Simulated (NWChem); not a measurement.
# One shape, several levels: singlet [C3H3]+

Aim: a comparison of 6 runs (HF/def2-SVPD, M06-2X/def2-SVPD, PBE0/def2-SVPD, SVWN5/def2-SVPD, r2SCAN/def2-SVPD, MP2/def2-SVPD) of singlet [C3H3]+. 

The calculation is run with NWChem 7.3.0.

4 further runs of the same task are left out: 4 set aside as unsound or not needed. Runs told in other sessions of the task aren't counted.

**Experimental background.**

Propargyl radical, C₃H₃: measured properties of the free and matrix-isolated molecule

Propargyl, H₂C–C≡CH, is a planar, resonance-stabilized radical whose unpaired electron is shared between the CH₂ carbon and the terminal acetylenic carbon. Its nearly linear carbon chain makes it a near-prolate top with one large and two small, nearly equal rotational constants.

For the gas-phase ground vibrational state, a combined fit to laboratory and interstellar rotational lines gives B = 9523.6746 ± 0.0041 MHz and C = 9206.8776 ± 0.0041 MHz (3σ) [1]. Earlier high-resolution infrared work gave A = 9.60847 ± 0.00018 cm⁻¹ and (B+C)/2 = 0.312386 ± 0.000012 cm⁻¹ (1σ), as quoted in [2]; the latter agrees with the rotational fit within its uncertainty.

The rotational fit also shows hyperfine coupling at both ends of the chain. The Fermi contact constants are −54.20 ± 0.12 MHz for the two equivalent methylenic hydrogens and −36.322 ± 0.025 MHz for the acetylenic one [1]. The dipolar components are T_aa = 17.400 ± 0.026 and T_bb = −17.220 ± 0.038 MHz for the acetylenic hydrogen, and T_aa = −14.122 ± 0.020 MHz for the methylenic ones (all 3σ) [1].

The dipole moment is small: Stark spectra in superfluid helium droplets, fitted with a rotational temperature of 0.37 K, give −0.150 ± 0.005 D, the magnitude being measured and the sign taken from ab initio calculation [2]. The equal magnitude adopted from earlier work in [1] appears to be the same determination.

The acetylenic C–H stretch has its band origin at 3322.292 ± 0.010 cm⁻¹ in the gas phase, quoted from earlier work, and at 3322.15 ± 0.01 cm⁻¹ in helium droplets [2]. In an argon matrix at 4 K, a band at 3309 cm⁻¹ is assigned to propargyl formed by pyrolysis of 2-cyclopentenone [4]; its lower position is probably a matrix shift. Earlier rare-gas matrix work also identified bands at 484 and 686 cm⁻¹ [2]. A harmonic calculation should place the C–H stretch roughly 130 cm⁻¹ above the observed fundamental.

The adiabatic ionization energy is 8.70 eV, from a strong band in the mass-selected threshold photoelectron spectrum of pyrolysis products, assigned with the help of a Franck–Condon simulation [3].

Sources

[1] "Detection of the propargyl radical at lambda 3 mm" (2021, arXiv:2112.05370)
[2] "Free Radicals in Superfluid Liquid Helium Nanodroplets: A Pyrolysis Source for the Production of Propargyl Radical" (2006, arXiv:physics/0608086)
[3] "Decomposition of Picolyl Radicals at High Temperature: A Mass Selective Threshold Photoelectron Spectroscopy Study" (2019, doi:10.1002/chem.201903937)
[4] "Thermal Decomposition of 2-Cyclopentenone" (2024, doi:10.1021/acs.jpca.4c05532)

This is context; the session makes no direct comparison.

### Step 1. The system as given

The species is [C3H3]+ (6 atoms), meant as a singlet with charge +1. SMILES of the parent species: `[CH]=C=C`. Geometry: relaxed at PBE0-D4/def2-TZVP. That shape belongs to the parent species and isn't relaxed for this state.

Bond lengths: C1–C2 1.221 Å, C2–C3 1.363 Å, C1–H4 1.064 Å, C3–H5 1.083 Å, C3–H6 1.083 Å. Angles: C1–C2–C3 180.0°, C2–C1–H4 180.0°, C2–C3–H5 120.7°, C2–C3–H6 120.7°, H5–C3–H6 118.5°.

### Step 2. A single-point energy at HF/def2-SVPD (run 1)

run.py

```python
from ase import Atoms
from ase.calculators.nwchem import NWChem

atoms = Atoms(['C', 'C', 'C', 'H', 'H', 'H'], positions=[
    [-1.297370, -0.372050, -0.660670],
    [-0.243330, -0.069800, -0.124030],
    [0.933680, 0.267820, 0.475340],
    [-2.216040, -0.635710, -1.128070],
    [1.865050, 0.234380, -0.075790],
    [0.958010, 0.575350, 1.513210],
])

calc = NWChem(
    label='input',
    theory='scf',
    memory='2200 mb',
    basis='def2-SVPD',
    basispar='spherical bse',
    charge=1,
    scf={'nopen': '0', 'rhf': None, 'thresh': '1e-08', 'maxiter': '80', 'print': 'low'},
    task='energy',
)
atoms.calc = calc

print("Total energy (eV):", round(atoms.get_potential_energy(), 6))
```

Run with:

```sh
$ export ASE_NWCHEM_COMMAND="nwchem PREFIX.nwi > PREFIX.nwo"
$ python run.py
```

The log of the run:

```text
Total energy (eV): -3125.579366
```

The calculator wrote input.nwi:

```
title "input"

permanent_dir input

scratch_dir input

start input

geometry units angstrom nocenter noautosym noautoz
  C  -1.2973699999999999e+00 -3.7204999999999999e-01 -6.6066999999999998e-01
  C  -2.4332999999999999e-01 -6.9800000000000001e-02 -1.2403000000000000e-01
  C  9.3367999999999995e-01 2.6782000000000000e-01 4.7533999999999998e-01
  H  -2.2160400000000000e+00 -6.3571000000000000e-01 -1.1280699999999999e+00
  H  1.8650500000000001e+00 2.3438000000000001e-01 -7.5789999999999996e-02
  H  9.5801000000000003e-01 5.7535000000000003e-01 1.5132099999999999e+00
end

charge 1

memory 2200 mb

basis spherical bse noprint
   * library def2-SVPD
end

scf
  nopen 0
  rhf
  thresh 1e-08
  maxiter 80
  print low
end

task scf energy
```

input.nwo:

```text
Northwest Computational Chemistry Package (NWChem) 7.3.0
             --------------------------------------------------------

           Job information
           ---------------

    nwchem branch   = 7.3.0
    use scalapack   = T
    input           = input.nwi
    prefix          = input.
    data base       = input/input.db
    status          = startup
    nproc           =        1

           Memory information
           ------------------

    heap     =     72089600 doubles =      550.0 Mbytes
    stack    =     72089597 doubles =      550.0 Mbytes
    global   =    144179200 doubles =     1100.0 Mbytes (distinct from heap & stack)
    total    =    288358397 doubles =     2200.0 Mbytes
    verify   = yes
    hardfail = no

[... 37 lines left out ...]
            Nuclear Dipole moment (a.u.)
[... 44 lines left out ...]
                                 NWChem SCF Module
                                 -----------------

                                       input

  ao basis        = "ao basis"
  functions       =    84
  atoms           =     6
  closed shells   =    10
  open shells     =     0
  charge          =   1.00
  wavefunction    = RHF
  input vectors   = atomic
  output vectors  = input/input.movecs
  use symmetry    = F
  symmetry adapt  = F

 Forming initial guess at       0.0s

 Starting SCF solution at       0.2s

       Final RHF  results
       ------------------

         Total SCF energy =   -114.862924053009
      One-electron energy =   -253.788517152236
      Two-electron energy =     85.414703742076
 Nuclear repulsion energy =     53.510889357150

        Time for solution =      8.6s

 Task  times  cpu:        8.7s     wall:        8.7s
 Total times  cpu:        8.7s     wall:        8.7s
```

Run time: 9.9 s. Hardware: 1 thread of Intel Xeon Platinum 8223CL at 3.00GHz (Skylake/Cascade Lake), shared host; peak memory 0.097 GiB.

### Step 3. The energy at M06-2X/def2-SVPD (run 2)

mymol.xyz

```xyz
6
propargyl radical
C     -1.297370    -0.372050    -0.660670
C     -0.243330    -0.069800    -0.124030
C      0.933680     0.267820     0.475340
H     -2.216040    -0.635710    -1.128070
H      1.865050     0.234380    -0.075790
H      0.958010     0.575350     1.513210
```

mymol.nw

```
start mymol
title "propargyl radical"
memory stack 880 mb heap 220 mb global 1100 mb
charge 1

geometry units angstrom noautosym nocenter noautoz
   load mymol.xyz
end

basis spherical bse
   C library def2-SVPD
   H library def2-SVPD
end

dft
   xc m06-2x
   mult 1
   grid xfine
   convergence energy 1e-08
   maxiter 100
   mulliken
end

task dft energy
```

Run with:

```sh
$ nwchem mymol.nw > mymol.out
```

The log of the run:

```text
[...]
          Wavefunction type:  closed shell.
          No. of atoms     :     6
          No. of electrons :    20
[...]
          Charge           :     1
          Spin multiplicity:     1
[...]
          AO basis - number of functions:    84
[...]
              XC Information
              --------------
                       M06-2X Method XC Functional
                     Hartree-Fock (Exact) Exchange  0.540
                        M06-2X Exchange Functional  1.000
                      M06-2X Correlation Potential  1.000
[...]
 d= 0,ls=0.0,diis     1   -115.4660133413 -1.69D+02  3.36D-02  5.60D-01     3.8
[...]
 d= 0,ls=0.0,diis     8   -115.5359180029 -8.96D-09  5.33D-06  1.29D-07    26.4
         Total DFT energy =     -115.535918002907
      One electron energy =     -254.085857584903
           Coulomb energy =      101.907280567005
    Exchange-Corr. energy =      -16.868230342159
 Nuclear repulsion energy =       53.510889357150
[...]
      Total Density - Mulliken Population Analysis
     ---------------------------------------------
    Atom       Charge   Shell Charges
 -----------   ------   -------------------------------------------------------
    1 C    6     6.65   1.99  0.99  1.68  0.05  1.89  0.08  0.03 -0.04
    2 C    6     4.85   1.99  0.93  0.13 -0.19  2.09 -0.01  0.02 -0.11
    3 C    6     5.63   1.99  0.99  0.22 -0.00  1.92  0.62  0.03 -0.14
    4 H    1     0.95   0.72  0.21  0.03 -0.02
    5 H    1     0.97   0.72  0.23  0.02 -0.01
    6 H    1     0.97   0.72  0.23  0.02 -0.01
[...]
```

Wall time 27 s (1 thread of Intel Xeon Platinum 8223CL at 3.00GHz (Skylake/Cascade Lake), shared host); peak memory 0.13 GiB.

Run 3 isn't shown in full; the table further down has it.

### Step 4. A single-point energy at SVWN5/def2-SVPD (run 4)

run.py

```python
from ase import Atoms
from ase.calculators.nwchem import NWChem

atoms = Atoms('CCCHHH', positions=[
    [-1.297370, -0.372050, -0.660670],
    [-0.243330, -0.069800, -0.124030],
    [0.933680, 0.267820, 0.475340],
    [-2.216040, -0.635710, -1.128070],
    [1.865050, 0.234380, -0.075790],
    [0.958010, 0.575350, 1.513210],
])

calc = NWChem(
    label='c3h3',
    theory='dft',
    memory='2200 mb',
    basis='def2-SVPD',
    basispar='spherical bse',
    charge=1,
    dft={'xc': 'slater vwn_5', 'mult': '1', 'grid': 'xfine', 'convergence': 'energy 1e-08', 'iterations': '100', 'mulliken': None},
    task='energy',
)
atoms.calc = calc

print("Total energy (eV):", round(atoms.get_potential_energy(), 6))
print("dipole (e A):", atoms.get_dipole_moment().round(4))
```

Run with:

```sh
$ export ASE_NWCHEM_COMMAND="nwchem PREFIX.nwi > PREFIX.nwo"
$ python run.py
```

The log of the run:

```text
Total energy (eV): -3115.730035
dipole (e A): [-0.0544 -0.0156 -0.0277]
```

The calculator wrote c3h3.nwi:

```
title "c3h3"

permanent_dir c3h3

scratch_dir c3h3

start c3h3

geometry units angstrom nocenter noautosym noautoz
  C  -1.2973699999999999e+00 -3.7204999999999999e-01 -6.6066999999999998e-01
  C  -2.4332999999999999e-01 -6.9800000000000001e-02 -1.2403000000000000e-01
  C  9.3367999999999995e-01 2.6782000000000000e-01 4.7533999999999998e-01
  H  -2.2160400000000000e+00 -6.3571000000000000e-01 -1.1280699999999999e+00
  H  1.8650500000000001e+00 2.3438000000000001e-01 -7.5789999999999996e-02
  H  9.5801000000000003e-01 5.7535000000000003e-01 1.5132099999999999e+00
end

charge 1

memory 2200 mb

basis spherical bse noprint
   * library def2-SVPD
end

dft
  xc slater vwn_5
  mult 1
  grid xfine
  convergence energy 1e-08
  iterations 100
  mulliken
end

task dft energy
```

c3h3.nwo:

```text
Northwest Computational Chemistry Package (NWChem) 7.3.0
             --------------------------------------------------------

           Job information
           ---------------

    nwchem branch   = 7.3.0
    use scalapack   = T
    input           = c3h3.nwi
    prefix          = c3h3.
    data base       = c3h3/c3h3.db
    status          = startup
    nproc           =        1

           Memory information
           ------------------

    heap     =     72089600 doubles =      550.0 Mbytes
    stack    =     72089597 doubles =      550.0 Mbytes
    global   =    144179200 doubles =     1100.0 Mbytes (distinct from heap & stack)
    total    =    288358397 doubles =     2200.0 Mbytes
    verify   = yes
    hardfail = no

[... 96 lines left out ...]
  convergence criterion.
[... 18 lines left out ...]
          Convergence on density requested:  1.00D-05
[... 20 lines left out ...]
          Convergence Information
[... 64 lines left out ...]
   convergence    iter        energy       DeltaE   RMS-Dens  Diis-err    time
[... 23 lines left out ...]
           Coulomb energy =      101.939019911674
[... 7 lines left out ...]
                       DFT Final Molecular Orbital Analysis
[... 622 lines left out ...]
 center of mass
 --------------
 x =  -0.32311679 y =  -0.09263667 z =  -0.16467284

 moments of inertia (a.u.)
 ------------------
          52.552583457364         -39.587012868141         -68.671809934413
         -39.587012868141         182.274540026430         -21.414796645291
         -68.671809934413         -21.414796645291         153.167738369466

     Multipole analysis of the density
     ---------------------------------

     L   x y z        total         alpha         beta         nuclear
     -   - - -        -----         -----         ----         -------
     0   0 0 0      1.000000    -10.000000    -10.000000     21.000000

     1   1 0 0     -0.102831      2.816338      2.816338     -5.735507
[... 8 lines of this table left out ...]
     2   0 0 2     -9.080760    -18.172898    -18.172898     27.265037

 Task  times  cpu:       11.9s     wall:       11.9s
 Total times  cpu:       12.0s     wall:       12.0s
```

Run time: 13 s. Hardware: 1 thread of Intel Xeon Platinum 8223CL at 3.00GHz (Skylake/Cascade Lake), shared host; peak memory 0.13 GiB.

Run 5 isn't shown in full; the table further down has it.

### Step 5. The energy at MP2/def2-SVPD (run 6)

c3h3.xyz

```xyz
6

C     -1.297370    -0.372050    -0.660670
C     -0.243330    -0.069800    -0.124030
C      0.933680     0.267820     0.475340
H     -2.216040    -0.635710    -1.128070
H      1.865050     0.234380    -0.075790
H      0.958010     0.575350     1.513210
```

run.py

```python
from ase.io import read
from ase.calculators.nwchem import NWChem

atoms = read('c3h3.xyz')

calc = NWChem(
    label='c3h3',
    theory='mp2',
    memory='2200 mb',
    basis='def2-SVPD',
    basispar='spherical bse',
    charge=1,
    scf={'nopen': '0', 'rhf': None, 'thresh': '1e-08', 'maxiter': '80'},
    mp2={'freeze': 'core 3', 'tight': None},
    task='energy',
)
atoms.calc = calc

e = atoms.get_potential_energy()
print(f"E = {e:.6f} eV")
```

Run with:

```sh
$ export ASE_NWCHEM_COMMAND="nwchem PREFIX.nwi > PREFIX.nwo"
$ python run.py
```

The log of the run:

```text
E = -3135.540131 eV
```

The calculator wrote c3h3.nwi:

```
title "c3h3"

permanent_dir c3h3

scratch_dir c3h3

start c3h3

geometry units angstrom nocenter noautosym noautoz
  C  -1.2973699999999999e+00 -3.7204999999999999e-01 -6.6066999999999998e-01
  C  -2.4332999999999999e-01 -6.9800000000000001e-02 -1.2403000000000000e-01
  C  9.3367999999999995e-01 2.6782000000000000e-01 4.7533999999999998e-01
  H  -2.2160400000000000e+00 -6.3571000000000000e-01 -1.1280699999999999e+00
  H  1.8650500000000001e+00 2.3438000000000001e-01 -7.5789999999999996e-02
  H  9.5801000000000003e-01 5.7535000000000003e-01 1.5132099999999999e+00
end

charge 1

memory 2200 mb

basis spherical bse noprint
   * library def2-SVPD
end

scf
  nopen 0
  rhf
  thresh 1e-08
  maxiter 80
end
mp2
  freeze core 3
  tight
end

task mp2 energy
```

c3h3.nwo:

```text
Northwest Computational Chemistry Package (NWChem) 7.3.0
             --------------------------------------------------------

           Job information
           ---------------

    nwchem branch   = 7.3.0
    use scalapack   = T
    input           = c3h3.nwi
    prefix          = c3h3.
    data base       = c3h3/c3h3.db
    status          = startup
    nproc           =        1

           Memory information
           ------------------

    heap     =     72089600 doubles =      550.0 Mbytes
    stack    =     72089597 doubles =      550.0 Mbytes
    global   =    144179200 doubles =     1100.0 Mbytes (distinct from heap & stack)
    total    =    288358397 doubles =     2200.0 Mbytes
    verify   = yes
    hardfail = no

[... 129 lines left out ...]
 Convergence threshold     :          1.000E-08
[... 13 lines left out ...]
       Final RHF  results
[... 3 lines left out ...]
      One-electron energy =   -253.788517152236
[... 1 line left out ...]
 Nuclear repulsion energy =     53.510889357150
[... 28 lines left out ...]
                       ROHF Final Molecular Orbital Analysis
[... 389 lines left out ...]
          -------------------------------------------
          SCF energy                -114.862924053009
          Correlation energy          -0.366051353682
          Singlet pairs               -0.237865127329
          Triplet pairs               -0.128186226353
          Total MP2 energy          -115.228975406691
          -------------------------------------------

          ---------------------------------------------------
                    Spin Component Scaled (SCS) MP2
          Same spin pairs                     -0.085457484235
          Same spin scaling factor             0.333333333333
          Opposite spin pairs                 -0.280593869446
          Opposite spin scaling fact.          1.200000000000
          SCS-MP2 correlation energy          -0.365198471414
          Total SCS-MP2 energy              -115.228122524424
          ---------------------------------------------------

 -----------------------
 Task  times  cpu:       10.1s     wall:       10.1s
 Total times  cpu:       10.1s     wall:       10.1s
```

It took 11 s on 1 thread of Intel Xeon Platinum 8223CL at 3.00GHz (Skylake/Cascade Lake), shared host; peak memory 0.17 GiB.

### Step 6. The series

| run | level | iteration cap | module | energy (Eh) | wall time |
| --- | --- | --- | --- | --- | --- |
| 1 | HF/def2-SVPD | 80 | scf | -114.862924 | 9.9 s |
| 2 | M06-2X/def2-SVPD | 100 | dft | -115.535918 | 27 s |
| 3 | PBE0/def2-SVPD | 100 | dft | -115.449545 | 24 s |
| 4 | SVWN5/def2-SVPD | 100 | dft | -114.500968 | 13 s |
| 5 | r2SCAN/def2-SVPD | 100 | dft | -115.519988 | 31 s |
| 6 | MP2/def2-SVPD | 80 | mp2 | -115.228975 | 11 s |

### Step 7. Outcome

| quantity | value |
| --- | --- |
| run 6: total energy | -115.22898 Eh |
| run 6: HOMO energy (Hartree–Fock orbitals) | -18.28 eV |
| run 6: LUMO energy (Hartree–Fock orbitals) | -6.90 eV |
| run 6: HOMO–LUMO gap (Hartree–Fock orbitals) | 11.38 eV |
| run 6: correlation energy (3 core orbitals frozen) | -366.1 mEh |

In words: Over runs 2, 3, 4, 5 the HOMO–LUMO gap runs from 1.93 eV (SVWN5/def2-SVPD) to 6.60 eV (M06-2X/def2-SVPD). Totals of different functionals can't be ranked against each other. All runs together took 2 min, the longest 31 s.
